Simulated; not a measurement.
# PF+ (quartet): correlated methods under varied settings

Aim: run PF+ (quartet) at one geometry under a spread of methods and options, and see what each costs and gives.

Method: the settings change from run to run; program: unnamed code, Gaussian basis.

19 further runs of the same task are left out: 8 that didn't finish, 11 set aside as unsound or not needed.

### Step 1. What is computed

The geometry is a PBE0/def2-TZVP stationary point (not a proven minimum) of the parent state, kept for this charge and spin.

2 atoms, charge 1, spin multiplicity 4.

Atoms are counted from 1 here; the program's logs count them from 0.

Bond lengths: F1–P2 1.593 Å.

### Step 2. CCSDT(Q)/B on UHF/6-31G

File in.yaml:

```yaml
crystal:
  periodic: [false, false, false]
  atoms:
    - {symbol: F, position_ang: [0.000000, 0.000000, 0.000000]}
    - {symbol: P, position_ang: [0.000000, 0.000000, 1.593400]}
basis:
  gaussian: {orbitals: 6-31G}
total_charge: 1
magnetization: {spin_polarized: true, initial_magnetization: 3}
correlation: {method: ccsdt_q_b, electrons: valence}
scf: {lower_state_search: light}
```

The run is started by

```sh
dft run in.yaml --threads 1 --pin off --events-out ev --progress --plain --max-ram 2393MiB
```

Log, cut to the lines that bear on the results:

```text
Functional definition: HF
  name "HF"
  cite "Fock, Z. Phys. 61, 126 (1930) doi:10.1007/BF01340294"
  parent pbe
[...]
393 factors; integrals over basis functions are off by at most 4.0e-8 eV
[...]
mean field -11962.43448703 eV, -439.6113589691 hartree, gradient 2.3e-6 eV, S^2 3.766265; 5 other end points of the search recorded, 0 dependent functions left out
determinant -11962.43448703 eV, -439.6113589691 hartree, with singles and doubles -11966.47374518 eV, -439.7597989680 hartree
determinant -11961.40322901 eV, -439.5734609357 hartree, with singles and doubles -11964.33418260 eV, -439.6811714934 hartree
6 core orbitals not correlated: weight in the atoms' cores, before any rotation towards them, 1.000 or more for the frozen orbitals, at most 0.000 for the correlated occupied ones
reference -11962.43448703 eV, -439.6113589691 hartree; 7, 4 occupied and 9, 12 virtual orbitals, 393 factors
second order -3.83817872 eV of doubles, -0.00000000 eV of singles
cycle   1  -3.78740849 eV  change    5.1e-2 eV  update   7.5e-2
[...]
cycle  17  -4.11539975 eV  change   -2.7e-7 eV  update   6.8e-7
perturbative correction -0.01286147 eV, -0.0004726504 hartree
Total energy: -11966.56274825 eV, -439.7630697708 hartree
```

Run time: 3.3 s. Hardware: 1 thread of Arm Neoverse V2, shared host.

From the report: ⟨S²⟩ of the determinant 3.766 (pure quartet: 3.75); correlation -4.1283 eV; T1 0.022; largest double amplitude 0.09.

### Step 3. NEVPT4(SD)(5,4)/6-31G

File in.yaml:

```yaml
crystal:
  periodic: [false, false, false]
  atoms:
    - {symbol: F, position_ang: [0.000000, 0.000000, 0.000000]}
    - {symbol: P, position_ang: [0.000000, 0.000000, 1.593400]}
basis:
  gaussian: {orbitals: 6-31G}
total_charge: 1
magnetization: {spin_polarized: false, initial_magnetization: 3}
correlation: {method: fic_nevpt4_sd, electrons: all, active_space: {window: {electrons: 5, orbitals: 4}}}
```

Launched as before.

Log, cut to the lines that bear on the results:

```text
Functional definition: HF
  name "HF"
  cite "Fock, Z. Phys. 61, 126 (1930) doi:10.1007/BF01340294"
  parent pbe
[...]
215 factors; integrals over basis functions are off by at most 1.9e-4 eV
[...]
mean field -11962.32593337 eV, -439.6073696955 hartree, gradient 1.8e-6 eV, S^2 3.750000; 5 other end points of the search recorded, 0 dependent functions left out
reference -11962.32593337 eV, -439.6073696955 hartree; 13, 10 occupied and 9, 12 virtual orbitals, 215 factors
state -11962.32593337 eV, -439.6073696955 hartree
state -11962.32593337 eV, -439.6073696955 hartree; corrected -11966.51428572 eV, -439.7612888055 hartree
WARN: 1 active orbitals are nearly empty or full. The corrections depend on them more than the energy does, and are more stable in an active space without them
Total energy: -11966.51428572 eV, -439.7612888055 hartree
```

Run time: 0.6 s. Hardware: 1 thread of Arm Neoverse V2, shared host.

From the report: 2 determinants; active occupations 2.00, 1.00, 1.00, 1.00. The report marks this result as in doubt.

### Step 4. CCSD(T) on UHF/STO-3G

File in.yaml:

```yaml
crystal:
  periodic: [false, false, false]
  atoms:
    - {symbol: F, position_ang: [0.000000, 0.000000, 0.000000]}
    - {symbol: P, position_ang: [0.000000, 0.000000, 1.593400]}
basis:
  gaussian: {orbitals: STO-3G, fitting: {mean_field: def2-universal-jkfit}}
total_charge: 1
magnetization: {spin_polarized: true, initial_magnetization: 3}
correlation: {method: ccsd_t, electrons: outside_noble_gas}
output: {forces: true}
```

Launched as before.

Log, cut to the lines that bear on the results:

```text
Functional definition: HF
  name "HF"
  cite "Fock, Z. Phys. 61, 126 (1930) doi:10.1007/BF01340294"
  parent pbe
[...]
205 factors; integrals over basis functions are off by at most 8.1e-3 eV
[...]
mean field -11825.65004407 eV, -434.5846234062 hartree, gradient 1.4e-6 eV, S^2 3.761667; 7 other end points of the search recorded, 0 dependent functions left out
determinant -11825.65004407 eV, -434.5846234062 hartree, with singles and doubles -11826.10818335 eV, -434.6014597141 hartree
determinant -11825.55277192 eV, -434.5810487205 hartree, with singles and doubles -11826.78305123 eV, -434.6262606511 hartree
determinant -11825.65004407 eV, -434.5846234062 hartree, with singles and doubles -11826.10888138 eV, -434.6014853663 hartree
determinant -11825.55277192 eV, -434.5810487205 hartree, with singles and doubles -11826.78040742 eV, -434.6261634931 hartree
6 core orbitals not correlated: weight in the atoms' cores, before any rotation towards them, 1.000 or more for the frozen orbitals, at most 0.000 for the correlated occupied ones
reference -11825.55277192 eV, -434.5810487205 hartree; 7, 4 occupied and 1, 4 virtual orbitals, 205 factors
second order -0.69984438 eV of doubles, -0.00000000 eV of singles
cycle   1  -1.22763526 eV  change    2.4e-7 eV  update   1.0e-6
[...]
cycle   3  -1.22763612 eV  change   -7.8e-7 eV  update   2.7e-7
perturbative correction -0.03022676 eV, -0.0011108128 hartree
[...]
Total energy: -11826.81063479 eV, -434.6272743285 hartree
Atom 0 at     0.000000     0.000000     0.000000 Å, force    -0.000000    -0.000000    -5.070454 eV/Å
Atom 1 at     0.000000     0.000000     1.593400 Å, force     0.000000     0.000000     5.070454 eV/Å
Dipole moment:     0.000000     0.000000     0.513838 e Å
```

It took 0.33 s on 1 thread of Arm Neoverse V2, shared host.

From the report: ⟨S²⟩ of the determinant 3.776 (pure quartet: 3.75); correlation -1.2579 eV; T1 0.029; largest double amplitude 0.14.

### Step 5. CCSDT/6-31G

File in.yaml:

```yaml
crystal:
  periodic: [false, false, false]
  atoms:
    - {symbol: F, position_ang: [0.000000, 0.000000, 0.000000]}
    - {symbol: P, position_ang: [0.000000, 0.000000, 1.593400]}
basis:
  gaussian: {orbitals: 6-31G}
total_charge: 1
magnetization: {spin_polarized: false, initial_magnetization: 3}
hamiltonian: {xc: {name: PBE0}}
correlation: {method: ccsdt, electrons: outside_noble_gas, diis_vectors: 1}
scf: {lower_state_search: full}
```

Launched as before.

Log, cut to the lines that bear on the results:

```text
Functional definition: PBE0
  name "PBE0"
  cite "Adamo & Barone, J. Chem. Phys. 110, 6158 (1999) doi:10.1063/1.478522"
  cite "Perdew, Burke & Ernzerhof, Phys. Rev. Lett. 77, 3865 (1996) doi:10.1103/PhysRevLett.77.3865"
  parent pbe
[...]
393 factors; integrals over basis functions are off by at most 4.0e-8 eV
[...]
mean field -11982.01625206 eV, -440.3309755608 hartree, gradient 4.4e-6 eV, S^2 3.750000; 8 other end points of the search recorded, 0 dependent functions left out
[...]
6 core orbitals not correlated: weight in the atoms' cores, before any rotation towards them, 1.000 or more for the frozen orbitals, at most 0.000 for the correlated occupied ones
reference -11961.95564956 eV, -439.5937620167 hartree; 7, 4 occupied and 9, 12 virtual orbitals, 393 factors
second order -4.33442596 eV of doubles, -0.33671338 eV of singles
cycle   1  -4.17290968 eV  change    4.8e-1 eV  update   9.0e-2
[...]
cycle  27  -4.55067524 eV  change    4.9e-7 eV  update   9.9e-7
Total energy: -11966.50632481 eV, -439.7609962473 hartree
```

It took 2.6 s on 1 thread of Arm Neoverse V2, shared host.

From the report: correlation -4.5507 eV; T1 0.021; largest double amplitude 0.09. The orbitals are Kohn-Sham ones, so correlation energy and T1 don't compare with those on Hartree-Fock orbitals.

### Step 6. CCSD(T)/6-31G

File in.yaml:

```yaml
crystal:
  periodic: [false, false, false]
  atoms:
    - {symbol: F, position_ang: [0.000000, 0.000000, 0.000000]}
    - {symbol: P, position_ang: [0.000000, 0.000000, 1.593400]}
basis:
  gaussian: {orbitals: 6-31G}
total_charge: 1
magnetization: {spin_polarized: true, initial_magnetization: 3}
hamiltonian: {xc: {name: r2SCAN}}
correlation: {method: ccsd_t, electrons: outside_noble_gas}
scf: {omitted_lower_state_checks: [cluster_reference]}
```

Launched as before.

Log, cut to the lines that bear on the results:

```text
Functional definition: r2SCAN
  name "r2SCAN"
  cite "Furness, Kaplan, Ning, Perdew & Sun, J. Phys. Chem. Lett. 11, 8208 (2020) doi:10.1021/acs.jpclett.0c02405"
  cite "Furness, Kaplan, Ning, Perdew & Sun, J. Phys. Chem. Lett. 11, 9248 (2020) doi:10.1021/acs.jpclett.0c03077"
  parent r2scan
[...]
215 factors; integrals over basis functions are off by at most 1.9e-4 eV
[...]
mean field -11986.49631973 eV, -440.4956150109 hartree, gradient 1.9e-6 eV, S^2 3.752477; 0 other end points of the search recorded, 0 dependent functions left out
6 core orbitals not correlated: weight in the atoms' cores, before any rotation towards them, 1.000 or more for the frozen orbitals, at most 0.000 for the correlated occupied ones
reference -11961.98982715 eV, -439.5950180198 hartree; 7, 4 occupied and 9, 12 virtual orbitals, 215 factors
second order -4.34554762 eV of doubles, -0.31341344 eV of singles
cycle   1  -4.12770152 eV  change    5.2e-1 eV  update   8.6e-2
[...]
cycle  11  -4.40144910 eV  change   -1.4e-6 eV  update   7.3e-6
perturbative correction -0.10935831 eV, -0.0040188438 hartree
Total energy: -11966.50063456 eV, -439.7607871347 hartree
Checks for a lower state left out: cluster_reference
```

It took 1.3 s on 1 thread of Arm Neoverse V2, shared host.

From the report: ⟨S²⟩ of the determinant 3.752 (pure quartet: 3.75); correlation -4.5108 eV; T1 0.018; largest double amplitude 0.08. The orbitals are Kohn-Sham ones, so correlation energy and T1 don't compare with those on Hartree-Fock orbitals.

### Step 7. All runs side by side

Where basis and cores are those of an earlier FCI/6-31G run (-11966.5618 eV), and the state is the same kind, the miss against it is given. † marks a result that the program doubts.

| level | correlated | functions | energy (eV) | from FCI (meV) | time |
| --- | --- | --- | --- | --- | --- |
| CCSDT(Q)/B on UHF/6-31G | valence | 22 | -11966.5627 | -0.9 | 3.3 s |
| NEVPT4(SD)(5,4)/6-31G † | all | 22 | -11966.5143 |  | 0.6 s |
| CCSD(T) on UHF/STO-3G | outside noble gas | 14 | -11826.8106 |  | 0.33 s |
| CCSDT/6-31G (on PBE0 orbitals) | outside noble gas | 22 | -11966.5063 | 55.5 | 2.6 s |
| CCSD(T)/6-31G (on r2SCAN orbitals) | outside noble gas | 22 | -11966.5006 | 61.2 | 1.3 s |

### Step 8. Summary of results

| quantity | value |
| --- | --- |
| runs | 5 |
| quickest | CCSD(T) on UHF/STO-3G, 0.33 s |
| slowest | CCSDT(Q)/B on UHF/6-31G, 3.3 s |

**Reading.** Total energies in different bases, with other cores or another treatment of relativity can't be set against each other. CCSDT(Q)/B on UHF/6-31G took 10 times as long as CCSD(T) on UHF/STO-3G; the jobs differ in more than the method. Among the correlated runs with a miss given, it spans -1 to +61 meV. Cores frozen from Kohn-Sham orbitals shift the total energy.
